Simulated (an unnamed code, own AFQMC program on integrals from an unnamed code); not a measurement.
# C2H2 (singlet): AFQMC on the coupled-cluster ladder at angle C2–C1–H3 = 104.2°, cc-pVDZ

Aim: compute C2H2 (singlet) with auxiliary-field quantum Monte Carlo on the same integrals as coupled cluster, and set the energies side by side.

The runs use the unnamed code, Gaussian basis, and an in-house AFQMC program on its integrals; all values are calculated; cc-pVDZ, frozen cores.

The runs, in order: PBE (unrestricted); r2SCAN (unrestricted); PBE0 (unrestricted); B3LYP (unrestricted); wB97M-V (unrestricted); B2PLYP (unrestricted); CCSD(T) on RHF; CCSDT(Q) on RHF; Phaseless AFQMC, CISD trial on RHF; Phaseless AFQMC, single-determinant trial on RHF; Free-projection AFQMC, CISD trial on RHF; Phaseless AFQMC, CID trial on RHF; UHF; CCSD(T) on UHF; CCSDT(Q) on UHF; Phaseless AFQMC, CISD trial on UHF; Phaseless AFQMC, single-determinant trial on UHF; Free-projection AFQMC, CISD trial on UHF; Phaseless AFQMC, CID trial on UHF.

8 further runs of the same task are left out: 8 that didn't finish.

## Step 1: The geometry

The geometry derives from a PBE0/def2-TZVP stationary point (not a proven minimum). One angle is set to the value named; bond lengths are kept.

4 atoms, charge 0, spin multiplicity 1.

Atoms are counted from 1 here; the program's logs count them from 0.

Bond lengths: C1–C2 1.197 Å, C1–H3 1.065 Å, C2–H4 1.065 Å. Angles: C2–C1–H3 104.2°, C1–C2–H4 180.0°.

As a file:

```mol
C2H2
  3D, bonds by distance, orders not assigned

  4  3  0  0  0  0  0  0  0  0999 V2000
   -0.4183    0.0000    0.4723 C   0  0
    0.3170    0.0000   -0.4723 C   0  0
    0.2357    0.0000    1.3124 H   0  0
    0.9710    0.0000   -1.3124 H   0  0
  1  2  8  0
  1  3  8  0
  2  4  8  0
M  END
```

## Step 2: PBE (unrestricted)

Contents of in.yaml:

```yaml
crystal:
  periodic: [false, false, false]
  atoms:
    - {symbol: C, position_ang: [-0.418275, 0.000000, 0.472253]}
    - {symbol: C, position_ang: [0.317003, 0.000000, -0.472253]}
    - {symbol: H, position_ang: [0.235746, 0.000000, 1.312381]}
    - {symbol: H, position_ang: [0.971025, 0.000000, -1.312381]}
basis:
  gaussian: {orbitals: cc-pVDZ}
magnetization: {spin_polarized: true, initial_magnetization: 0}
hamiltonian: {xc: {name: PBE}}
output: {orbitals: {seedname: orbitals}}
```

Run with:

```
dft run in.yaml --threads 1 --pin off --events-out ev --progress --plain --max-ram 1382MiB
```

The log of the run:

```text
Functional definition: PBE
  name "PBE"
  cite "Perdew, Burke & Ernzerhof, Phys. Rev. Lett. 77, 3865 (1996) doi:10.1103/PhysRevLett.77.3865"
  parent pbe
  parameter kappa = 0.804
  parameter beta = 0.06672455060314922
  exchange = pbe_x(kappa = kappa, mu = beta*pi^2/3)
  correlation = pbe_c(beta = beta)
476 factors; their error is unknown
mean field evaluation 1: about -2095.4728 eV, gradient 2.8e1 eV
mean field evaluation 2: about -2092.1981 eV, gradient 3.7e1 eV
mean field evaluation 4: about -2099.9691 eV, gradient 1.3e0 eV
mean field evaluation 8: about -2099.9769 eV, gradient 1.3e-2 eV
mean field evaluation 16: about -2099.9651 eV, gradient 1.3e-5 eV
mean field -2099.96507859 eV, -77.1722932308 hartree, gradient 1.3e-5 eV, S^2 0.000000; 0 other end points of the search recorded, 0 dependent functions left out
reference -2099.96509790 eV, -77.1722939402 hartree; 7, 7 occupied and 31, 31 virtual orbitals, 476 factors
Total energy: -2099.96509790 eV, -77.1722939402 hartree
```

It took 0.48 s on 1 thread of Intel Xeon Platinum 8488C (Sapphire Rapids), shared host.

From the report: ⟨S²⟩ of the determinant 0.000 (pure singlet: 0.00).

## Step 3: r2SCAN (unrestricted)

Edit in.yaml of step 2 so:

```diff
@@ -10,3 +10,2 @@
 magnetization: {spin_polarized: true, initial_magnetization: 0}
-hamiltonian: {xc: {name: PBE}}
-output: {orbitals: {seedname: orbitals}}
+hamiltonian: {xc: {name: r2SCAN}}
```

Same command.

The log of the run:

```text
Functional definition: r2SCAN
  name "r2SCAN"
  cite "Furness, Kaplan, Ning, Perdew & Sun, J. Phys. Chem. Lett. 11, 8208 (2020) doi:10.1021/acs.jpclett.0c02405"
  cite "Furness, Kaplan, Ning, Perdew & Sun, J. Phys. Chem. Lett. 11, 9248 (2020) doi:10.1021/acs.jpclett.0c03077"
  parent r2scan
  parameter k0 = 0.174
  parameter k1 = 0.065
  parameter a1 = 4.9479
  exchange = r2scan_x(k0 = k0, k1 = k1, a1 = a1)
  correlation = r2scan_c
476 factors; their error is unknown
mean field evaluation 1: about -2097.8450 eV, gradient 2.5e1 eV
mean field evaluation 2: about -2096.7057 eV, gradient 2.9e1 eV
mean field evaluation 4: about -2101.4815 eV, gradient 9.4e-1 eV
mean field evaluation 8: about -2101.4779 eV, gradient 8.4e-3 eV
mean field -2101.47786413 eV, -77.2278870741 hartree, gradient 1.8e-5 eV, S^2 0.000000; 0 other end points of the search recorded, 0 dependent functions left out
reference -2101.47787020 eV, -77.2278872971 hartree; 7, 7 occupied and 31, 31 virtual orbitals, 476 factors
Total energy: -2101.47787020 eV, -77.2278872971 hartree
```

Wall time 0.84 s (1 thread of Intel Xeon Platinum 8488C (Sapphire Rapids), shared host).

From the report: ⟨S²⟩ of the determinant 0.000 (pure singlet: 0.00).

## Step 4: PBE0 (unrestricted)

Edit in.yaml of step 3 so:

```diff
@@ -10,2 +10,3 @@
 magnetization: {spin_polarized: true, initial_magnetization: 0}
-hamiltonian: {xc: {name: r2SCAN}}
+hamiltonian: {xc: {name: PBE0}}
+output: {orbitals: {seedname: orbitals}}
```

The command is unchanged.

The log of the run:

```text
Functional definition: PBE0
  name "PBE0"
  cite "Adamo & Barone, J. Chem. Phys. 110, 6158 (1999) doi:10.1063/1.478522"
  cite "Perdew, Burke & Ernzerhof, Phys. Rev. Lett. 77, 3865 (1996) doi:10.1103/PhysRevLett.77.3865"
  parent pbe
  parameter a = 0.25
  parameter kappa = 0.804
  parameter beta = 0.06672455060314922
  exchange = (1 - a)*pbe_x(kappa = kappa, mu = beta*pi^2/3) + a*exact_x
  correlation = pbe_c(beta = beta)
350 factors; integrals over basis functions are off by at most 1.3e-3 eV
mean field evaluation 1: about -2097.2604 eV, gradient 2.3e1 eV
mean field evaluation 2: about -2097.2399 eV, gradient 2.3e1 eV
mean field evaluation 4: about -2100.1058 eV, gradient 5.4e-1 eV
mean field evaluation 8: about -2100.1053 eV, gradient 2.7e-3 eV
mean field -2100.10532327 eV, -77.1774471276 hartree, gradient 1.7e-5 eV, S^2 0.000000; 0 other end points of the search recorded, 0 dependent functions left out
reference -2100.10533808 eV, -77.1774476718 hartree; 7, 7 occupied and 31, 31 virtual orbitals, 350 factors
Total energy: -2100.10533808 eV, -77.1774476718 hartree
```

It took 0.51 s on 1 thread of Intel Xeon Platinum 8488C (Sapphire Rapids), shared host.

From the report: ⟨S²⟩ of the determinant 0.000 (pure singlet: 0.00).

## Step 5: B3LYP (unrestricted)

Edit in.yaml of step 4 so:

```diff
@@ -10,3 +10,2 @@
 magnetization: {spin_polarized: true, initial_magnetization: 0}
-hamiltonian: {xc: {name: PBE0}}
-output: {orbitals: {seedname: orbitals}}
+hamiltonian: {xc: {name: B3LYP}}
```

The command is unchanged.

The log of the run, shortened:

```text
Functional definition: B3LYP
  name "B3LYP"
  cite "Stephens, Devlin, Chabalowski & Frisch, J. Phys. Chem. 98, 11623 (1994) doi:10.1021/j100096a001"
  cite "Becke, Phys. Rev. A 38, 3098 (1988) doi:10.1103/PhysRevA.38.3098"
  cite "Lee, Yang & Parr, Phys. Rev. B 37, 785 (1988) doi:10.1103/PhysRevB.37.785"
  cite "Vosko, Wilk & Nusair, Can. J. Phys. 58, 1200 (1980) doi:10.1139/p80-159"
[...]
350 factors; integrals over basis functions are off by at most 1.3e-3 eV
[...]
mean field -2102.93103066 eV, -77.2812899589 hartree, gradient 1.8e-5 eV, S^2 0.000000; 0 other end points of the search recorded, 0 dependent functions left out
reference -2102.93117569 eV, -77.2812952888 hartree; 7, 7 occupied and 31, 31 virtual orbitals, 350 factors
Total energy: -2102.93117569 eV, -77.2812952888 hartree
```

Wall time 0.48 s (1 thread of Intel Xeon Platinum 8488C (Sapphire Rapids), shared host).

From the report: ⟨S²⟩ of the determinant 0.000 (pure singlet: 0.00).

## Step 6: wB97M-V (unrestricted)

Edit in.yaml of step 5 so:

```diff
@@ -10,2 +10,3 @@
 magnetization: {spin_polarized: true, initial_magnetization: 0}
-hamiltonian: {xc: {name: B3LYP}}
+hamiltonian: {xc: {name: wB97M-V}}
+output: {orbitals: {seedname: orbitals}}
```

Launched as before.

The log of the run, shortened:

```text
Functional definition: wB97M-V
  name "wB97M-V"
  cite "Mardirossian & Head-Gordon, J. Chem. Phys. 144, 214110 (2016) doi:10.1063/1.4952647"
  cite "Becke, J. Chem. Phys. 107, 8554 (1997) doi:10.1063/1.475007"
  cite "Vydrov & Van Voorhis, J. Chem. Phys. 133, 244103 (2010) doi:10.1063/1.3521275"
  # Of w^i u^j: cxij and so on, Table III.
[...]
  gx(w, u) = 1 - cx + cx01*u + cx10*w
  gss(w, u) = css00 + css04*u^4 + css10*w + css20*w^2 + css43*w^4*u^3
  gos(w, u) = cos00 + cos10*w + (cos20 + cos21*u)*w^2 + (cos60 + cos61*u)*w^6
[...]
      + integral(e_c_pw_mod_opposite_spin*gos(b97_w_opposite, b97_u_opposite)) + vv10(b, c)
350 factors; integrals over basis functions are off by at most 1.3e-3 eV
118 factors; integrals over basis functions are off by at most 7.1e-6 eV
[...]
mean field -2101.86387838 eV, -77.2420728359 hartree, gradient 6.1e-5 eV, S^2 0.000000; 0 other end points of the search recorded, 0 dependent functions left out
reference -2101.86390267 eV, -77.2420737288 hartree; 7, 7 occupied and 31, 31 virtual orbitals, 350 factors
Total energy: -2101.86390267 eV, -77.2420737288 hartree
```

Wall time 1.3 s (1 thread of Intel Xeon Platinum 8488C (Sapphire Rapids), shared host).

From the report: ⟨S²⟩ of the determinant 0.000 (pure singlet: 0.00).

## Step 7: B2PLYP (unrestricted)

Edit in.yaml of step 6 so:

```diff
@@ -10,3 +10,3 @@
 magnetization: {spin_polarized: true, initial_magnetization: 0}
-hamiltonian: {xc: {name: wB97M-V}}
-output: {orbitals: {seedname: orbitals}}
+hamiltonian: {xc: {name: B2PLYP}}
+correlation: {electrons: outside_noble_gas}
```

Same command.

The log of the run, shortened:

```text
Functional definition: B2PLYP
  name "B2PLYP"
  cite "Grimme, J. Chem. Phys. 124, 034108 (2006) doi:10.1063/1.2148954"
  cite "Becke, Phys. Rev. A 38, 3098 (1988) doi:10.1103/PhysRevA.38.3098"
  cite "Lee, Yang & Parr, Phys. Rev. B 37, 785 (1988) doi:10.1103/PhysRevB.37.785"
[...]
350 factors; integrals over basis functions are off by at most 1.3e-3 eV
[...]
mean field -2098.14559602 eV, -77.1054284797 hartree, gradient 4.7e-6 eV, S^2 0.000000; 2 other end points of the search recorded, 0 dependent functions left out
2 core orbitals not correlated: weight in the atoms' cores, before any rotation towards them, 1.000 or more for the frozen orbitals, at most 0.000 for the correlated occupied ones
reference -2098.14569018 eV, -77.1054319397 hartree; 5, 5 occupied and 31, 31 virtual orbitals, 350 factors
second order -8.91864682 eV of doubles, -0.00000000 eV of singles
Total energy: -2100.55372482 eV, -77.1939255806 hartree
```

Wall time 0.69 s (1 thread of Intel Xeon Platinum 8488C (Sapphire Rapids), shared host).

From the report: ⟨S²⟩ of the determinant 0.000 (pure singlet: 0.00).

## Step 8: CCSD(T) on RHF

Edit in.yaml of step 7 so:

```diff
@@ -9,4 +9,3 @@
   gaussian: {orbitals: cc-pVDZ}
-magnetization: {spin_polarized: true, initial_magnetization: 0}
-hamiltonian: {xc: {name: B2PLYP}}
-correlation: {electrons: outside_noble_gas}
+magnetization: {spin_polarized: false}
+correlation: {method: ccsd_t, electrons: outside_noble_gas, hamiltonian_folder: ham}
```

Same command.

The log of the run, shortened:

```text
Functional definition: HF
  name "HF"
  cite "Fock, Z. Phys. 61, 126 (1930) doi:10.1007/BF01340294"
  parent pbe
[...]
350 factors; integrals over basis functions are off by at most 1.3e-3 eV
[...]
mean field -2088.94825889 eV, -76.7674325740 hartree, gradient 1.2e-6 eV, S^2 0.000000; 0 other end points of the search recorded, 0 dependent functions left out; unrestricted orbitals would lower it
2 core orbitals not correlated: weight in the atoms' cores, before any rotation towards them, 1.000 or more for the frozen orbitals, at most 0.000 for the correlated occupied ones
reference -2088.94825889 eV, -76.7674325740 hartree; 5, 5 occupied and 31, 31 virtual orbitals, 350 factors
second order -6.97272738 eV of doubles, -0.00000000 eV of singles
cycle   1  -7.14776936 eV  change   -1.8e-1 eV  update   8.5e-2
[...]
cycle  10  -7.52064514 eV  change   -4.6e-6 eV  update   4.2e-6
perturbative correction -0.33694412 eV, -0.0123824681 hartree
Total energy: -2096.80584814 eV, -77.0561936532 hartree
```

It took 0.3 s on 1 thread of Intel Xeon Platinum 8488C (Sapphire Rapids), shared host.

From the report: correlation -7.8576 eV; T1 0.028; largest double amplitude 0.12.

This run also writes the integrals to the folder ham.

## Step 9: CCSDT(Q) on RHF

Edit in.yaml of step 8 so:

```diff
@@ -10,2 +10,2 @@
 magnetization: {spin_polarized: false}
-correlation: {method: ccsd_t, electrons: outside_noble_gas, hamiltonian_folder: ham}
+correlation: {method: ccsdt_q, electrons: outside_noble_gas}
```

Same command.

The log of the run, shortened:

```text
Functional definition: HF
  name "HF"
  cite "Fock, Z. Phys. 61, 126 (1930) doi:10.1007/BF01340294"
  parent pbe
[...]
684 factors; integrals over basis functions are off by at most 1.4e-7 eV
[...]
mean field -2088.94828438 eV, -76.7674335111 hartree, gradient 1.2e-6 eV, S^2 0.000000; 0 other end points of the search recorded, 0 dependent functions left out; unrestricted orbitals would lower it
2 core orbitals not correlated: weight in the atoms' cores, before any rotation towards them, 1.000 or more for the frozen orbitals, at most 0.000 for the correlated occupied ones
reference -2088.94828438 eV, -76.7674335111 hartree; 5, 5 occupied and 31, 31 virtual orbitals, 684 factors
second order -6.97274749 eV of doubles, -0.00000000 eV of singles
cycle   1  -7.14776620 eV  change   -1.8e-1 eV  update   9.9e-2
[...]
cycle  15  -7.87074232 eV  change    1.5e-7 eV  update   1.9e-7
perturbative correction -0.03153177 eV, -0.0011587713 hartree
Total energy: -2096.85055848 eV, -77.0578367278 hartree
```

Run time: 3 s. Hardware: 1 thread of Intel Xeon Platinum 8488C (Sapphire Rapids), shared host.

From the report: correlation -7.9023 eV; T1 0.027; largest double amplitude 0.14.

## Step 10: Phaseless AFQMC, CISD trial on RHF

It reads the integrals that the CCSD(T) run on this determinant wrote.

Run with:

```
afqmc ham --method phaseless --trial cisd --walkers 70 --populations 1 --least-time 40 --time-step 0.005 --steps-per-block 50 --equilibration-blocks 28 --max-blocks 300 --target-error 0.00038 --factor-cut 1e-05 --seed 7402 --release-times 0.24,0.51,0.99,1.62,2.4 --release-step 0.03 --release-every 4 --taylor-order 6
```

The log of the run:

```text
orbitals 36  electrons 5 5  factors 287 of 350
reference energy -76.76743257 Eh
CCSD correlation -0.27637848 Eh in 11 cycles, weight of the determinant in the CISD state 0.8683
energy of the start -77.043811 Eh
 block  time / (1/Eh)  mean weight  energy / Eh
     1     0.250  0.9982  -77.040417
     2     0.500  1.0032  -77.043807
     3     0.750  0.9968  -77.050395
     4     1.000  1.0005  -77.050052
     5     1.250  0.9992  -77.047523
     6     1.500  1.0004  -77.048274
     7     1.750  1.0010  -77.052482
     8     2.000  0.9999  -77.051291
     9     2.250  0.9985  -77.054836
    10     2.500  0.9999  -77.060506
    17     4.250  0.9999  -77.063843
    25     6.250  0.9999  -77.061827
    33     8.250  1.0011  -77.058438
    41    10.250  0.9998  -77.053833
    49    12.250  0.9986  -77.051983
    57    14.250  1.0013  -77.053117
    65    16.250  1.0010  -77.056365
    73    18.250  1.0005  -77.058326
    81    20.250  1.0035  -77.053660
    89    22.250  0.9994  -77.049630
    97    24.250  0.9997  -77.064038
   105    26.250  1.0009  -77.054642
   113    28.250  1.0020  -77.060215
   121    30.250  0.9999  -77.064081
   129    32.250  1.0002  -77.061922
   137    34.250  0.9981  -77.060538
   145    36.250  1.0008  -77.046950
   153    38.250  0.9989  -77.053139
   161    40.250  1.0007  -77.056002
   169    42.250  1.0007  -77.055266
   177    44.250  0.9991  -77.076259
   185    46.250  1.0011  -77.140728
   193    48.250  1.0003  -77.059800
   201    50.250  1.0011  -77.058352
   209    52.250  1.0007  -77.069734
   217    54.250  1.0013  -77.047199
   225    56.250  0.9981  -77.054938
   233    58.250  0.9998  -77.052886
   241    60.250  1.0007  -77.052992
   249    62.250  0.9996  -77.062487
   257    64.250  1.0017  -77.052616
   265    66.250  0.9975  -77.052297
   273    68.250  0.9989  -77.051779
   281    70.250  0.9966  -77.059134
   289    72.250  1.0007  -77.057652
   297    74.250  0.9967  -77.068117
   305    76.250  0.9996  -77.068420
   313    78.250  1.0017  -77.052244
   321    80.250  1.0005  -77.056535
blocks merged  error / Eh  count
     1  0.000638  300
     2  0.000743  150
     4  0.000947  75
     8  0.001201  37
    16  0.001387  18
    32  0.001815  9
released: time / (1/Eh)  energy / Eh  error  mean overlap
  0.24  -77.058363  0.001014  1.0045
  0.51  -77.057263  0.000601  0.9978
  0.99  -77.058015  0.000708  0.9790
  1.62  -77.057879  0.000794  0.9786
  2.40  -77.057249  0.000794  0.9822
energy -77.059583 +/- 0.001387 Eh
```

Energy -2096.8981 ± 0.0377 eV. The run doesn't count as converged. Caveats: constraint bias not in the error; error above the target. The error still grows with block length (0.0327 to 0.0494 eV), so the bar may be too small.

## Step 11: Phaseless AFQMC, single-determinant trial on RHF

It reads the integrals that the CCSD(T) run on this determinant wrote.

Run with:

```
afqmc ham --method phaseless --trial hf --walkers 140 --populations 1 --least-time 40 --time-step 0.005 --steps-per-block 20 --equilibration-blocks 112 --max-blocks 600 --target-error 0.00114 --factor-cut 1e-05 --seed 3288 --taylor-order 6
```

The log of the run:

```text
orbitals 36  electrons 5 5  factors 287 of 350
reference energy -76.76743257 Eh
CCSD correlation -0.27637848 Eh in 11 cycles, weight of the determinant in the CISD state 0.8683
energy of the start -76.767432 Eh
 block  time / (1/Eh)  mean weight  energy / Eh
     1     0.100  0.9996  -76.835685
     2     0.200  1.0007  -76.880890
     3     0.300  1.0007  -76.925544
     4     0.400  1.0015  -76.957987
     5     0.500  1.0019  -76.965588
     6     0.600  1.0006  -76.987781
     7     0.700  0.9997  -76.999964
     8     0.800  0.9993  -77.017456
     9     0.900  0.9993  -77.004358
    10     1.000  0.9978  -77.018617
    18     1.800  1.0011  -77.050885
    35     3.500  1.0006  -77.054736
    52     5.200  0.9979  -77.049565
    69     6.900  1.0013  -77.069199
    86     8.600  1.0014  -77.063394
   103    10.300  0.9999  -77.087602
   120    12.000  1.0007  -77.030215
   137    13.700  0.9996  -77.049075
   154    15.400  0.9990  -77.058696
   171    17.100  1.0003  -77.060862
   188    18.800  1.0012  -77.045629
   205    20.500  1.0002  -77.054702
   222    22.200  0.9989  -77.066131
   239    23.900  1.0020  -77.074045
   256    25.600  0.9993  -77.021170
   273    27.300  0.9996  -77.014995
   290    29.000  1.0028  -77.098436
   307    30.700  1.0009  -77.079796
   324    32.400  1.0002  -77.055120
   341    34.100  1.0019  -77.091578
   358    35.800  0.9984  -77.042170
   375    37.500  1.0005  -77.111607
   392    39.200  0.9979  -77.074455
   409    40.900  1.0006  -77.080166
   426    42.600  0.9996  -77.051556
   443    44.300  0.9995  -77.058331
   460    46.000  0.9996  -77.050121
   477    47.700  1.0017  -77.074813
   494    49.400  1.0021  -77.083670
   511    51.100  1.0015  -77.030667
   528    52.800  0.9988  -77.112445
   545    54.500  0.9998  -77.036856
   562    56.200  0.9978  -77.064840
   579    57.900  0.9988  -77.030553
   596    59.600  0.9998  -77.024299
   613    61.300  0.9993  -77.049246
   630    63.000  0.9979  -77.023758
   647    64.700  1.0004  -77.053959
   664    66.400  0.9997  -77.043970
   681    68.100  0.9989  -77.061018
   698    69.800  1.0007  -77.080703
blocks merged  error / Eh  count
     1  0.001055  600
     2  0.001384  300
     4  0.001791  150
     8  0.002075  75
    16  0.002348  37
    32  0.002415  18
    64  0.002621  9
energy -77.059220 +/- 0.002415 Eh
```

Energy -2096.8882 ± 0.0657 eV. Caveats: constraint bias not in the error; error above the target.

## Step 12: Free-projection AFQMC, CISD trial on RHF

It reads the integrals that the CCSD(T) run on this determinant wrote.

Run with:

```
afqmc ham --method free --trial cisd --walkers 70 --time-step 0.03 --max-blocks 80 --target-error 0.00038 --factor-cut 1e-05 --seed 3135 --times 0,0.21,0.42,0.81,1.2,1.8,2.4,3 --taylor-order 8
```

The log of the run:

```text
orbitals 36  electrons 5 5  factors 287 of 350
reference energy -76.76743257 Eh
CCSD correlation -0.27637848 Eh in 11 cycles, weight of the determinant in the CISD state 0.8683
repeat  energy at the last time / Eh  error
    10  -77.060511  0.004121
    20  -77.057168  0.002203
    30  -77.057093  0.001632
    40  -77.057940  0.001400
    50  -77.057860  0.001224
    60  -77.057999  0.001126
    70  -77.057652  0.001011
    80  -77.057553  0.000924
time / (1/Eh)  energy / Eh  error  mean overlap
  0.00  -77.044468  0.000544  1.1512
  0.21  -77.050594  0.000453  1.1543
  0.42  -77.052936  0.000434  1.1642
  0.81  -77.054889  0.000481  1.1655
  1.20  -77.056006  0.000390  1.1715
  1.80  -77.056711  0.000583  1.1833
  2.40  -77.057585  0.000750  1.1818
  3.00  -77.057553  0.000924  1.2173
energy -77.057553 +/- 0.000924 Eh
```

Energy -2096.8428 ± 0.0251 eV. Caveats: remainder of the start not in the error; error above the target.

(Continued in part 2 of 2.)
